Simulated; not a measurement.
**Rutile CrO₂, bulk modulus**

Reference value: 242 ± 2 GPa (measured, temperature not stated, no zero-point or thermal correction, equation of state from high-pressure X-ray diffraction; as tabulated in Datta et al. (2023), arXiv:2307.04584).

```tsv
level (code)	value (GPa)	cell (Å³/atom)	difference (%)
LDA	280	9.02	+15.7
PBE	230	9.62	-5.0
PBEsol	256	9.28	+5.8
r²SCAN	253	9.41	+4.5
```

The reference's temperature isn't stated, so close values are not ranked against it.

The measured value isn't corrected to a static lattice, so vibrations enter the comparison. A static lattice is as a rule stiffer than a warm one, by over a tenth in soft solids. Spin-polarised runs: LDA (parallel moments), PBE (parallel moments), PBEsol (parallel moments), r²SCAN (parallel moments). Each level is taken at its own relaxed cell. Cutoffs differ between the levels. The program's density-functional and Hartree–Fock values are scalar-relativistic unless marked +SOC, with PAW data made under PBE.

Differences are worked out from the printed values.

The program is a code for electronic structure.
